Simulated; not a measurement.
**AlSi (quartet): inputs that go wrong**

3 inputs are run for AlSi (quartet) as typed; the log has to tell whether the result can be used and what must change.

Method: the settings change from run to run; program: unnamed code, Gaussian basis.

15 further runs of the same task are left out: 2 for a known fault of the program, 5 that didn't finish, 8 set aside as unsound or not needed. Runs told in other sessions of the task aren't counted.

### Step 1. What is computed

The geometry is a PBE0/def2-TZVP stationary point (not a proven minimum) of the parent state, kept for this charge and spin.

2 atoms, charge 0, spin multiplicity 4.

Atoms are counted from 1 here; the program's logs count them from 0.

Bond lengths: Si1–Al2 2.398 Å.

### Step 2. Try 1

in.yaml

```yaml
crystal:
  periodic: [false, false, false]
  atoms:
    - {symbol: Si, position_ang: [0.000000, 0.000000, 0.000000]}
    - {symbol: Al, position_ang: [0.000000, 0.000000, 2.397686]}
basis:
  gaussian: {orbitals: def2-SVPD}
magnetization: {spin_polarized: false, initial_magnetization: 3}
correlation: {method: mp2, frozen_orbitals: {Si: 9}}
accuracy: high
output: {forces: true}
```

On the command line:

```console
dft run in.yaml --threads 1 --pin off --events-out ev --progress --plain --max-ram 2393MiB
```

The log of the run:

```text
Functional definition: HF
  name "HF"
  cite "Fock, Z. Phys. 61, 126 (1930) doi:10.1007/BF01340294"
  parent pbe
  exchange = exact_x
  correlation = 0
Error: "frozen_orbitals" has no count for Al
```

Wall time 0.12 s (1 thread of AMD EPYC 7B13, shared host).

Diagnosis: The run was refused. The frozen-orbital counts are incomplete or too large. Fix: leave frozen_orbitals out, or give each element a count that its core has.

### Step 3. Try 2

in.yaml

```yaml
crystal:
  periodic: [false, false, false]
  atoms:
    - {symbol: Si, position_ang: [0.000000, 0.000000, 0.000000]}
    - {symbol: Al, position_ang: [0.000000, 0.000000, 2.397686]}
basis:
  gaussian: {orbitals: def2-SVP, fitting: {mean_field: def2-universal-jkfit}}
magnetization: {spin_polarized: false, initial_magnetization: 3}
correlation: {active_space: {window: {electrons: 3, orbitals: 1}}}
```

Same command.

The log of the run:

```text
Functional definition: HF
  name "HF"
  cite "Fock, Z. Phys. 61, 126 (1930) doi:10.1007/BF01340294"
  parent pbe
  exchange = exact_x
  correlation = 0
256 factors; integrals over basis functions are off by at most 7.2e-3 eV
mean field evaluation 1: about -14438.0512 eV, gradient 4.0e0 eV
mean field evaluation 2: about -14438.2559 eV, gradient 1.6e0 eV
mean field evaluation 4: about -14438.3224 eV, gradient 4.2e-1 eV
mean field evaluation 8: about -14438.3460 eV, gradient 1.3e-6 eV
mean field evaluation 16: about -14438.3440 eV, gradient 2.1e-1 eV
mean field -14438.34599641 eV, -530.5994287056 hartree, gradient 1.3e-6 eV, S^2 3.750000; 2 other end points of the search recorded, 0 dependent functions left out
reference -14438.34599641 eV, -530.5994287056 hartree; 15, 12 occupied and 21, 24 virtual orbitals, 256 factors
Error: 3 electrons in 1 orbitals form no window around the highest filled level of the reference
```

Wall time 0.69 s (1 thread of AMD EPYC 7B13, shared host).

**Diagnosis.** The run stopped with an error. The active window can't be built from these electrons and orbitals. Cure: choose counts that fit the spin, the electrons and the basis.

### Step 4. Try 3

in.yaml

```yaml
crystal:
  periodic: [false, false, false]
  atoms:
    - {symbol: Si, position_ang: [0.000000, 0.000000, 0.000000]}
    - {symbol: Al, position_ang: [0.000000, 0.000000, 2.397686]}
basis:
  gaussian: {orbitals: "6-31++G**"}
magnetization: {spin_polarized: false, initial_magnetization: 3}
correlation: {method: mp2, frozen_orbitals: {Si: 0}}
```

Same command.

The log of the run:

```text
Functional definition: HF
  name "HF"
  cite "Fock, Z. Phys. 61, 126 (1930) doi:10.1007/BF01340294"
  parent pbe
  exchange = exact_x
  correlation = 0
Error: "frozen_orbitals" has no count for Al
```

Run time: 0.15 s. Hardware: 1 thread of AMD EPYC 7B13, shared host.

**Diagnosis.** The run was refused. The frozen-orbital counts are incomplete or too large. Fix: leave frozen_orbitals out, or give each element a count that its core has.

### Step 5. How the runs ended

```tsv
try	level	ended	cause	time
1	MP2 on ROHF/def2-SVPD	refused	the frozen-orbital counts are incomplete or too large	0.12 s
2	CASSCF(3,1)/def2-SVP	stopped by an error	the active window can't be built from these electrons and orbitals	0.69 s
3	MP2 on ROHF/6-31++G**	refused	the frozen-orbital counts are incomplete or too large	0.15 s
```

2 refused, 1 stopped by an error.
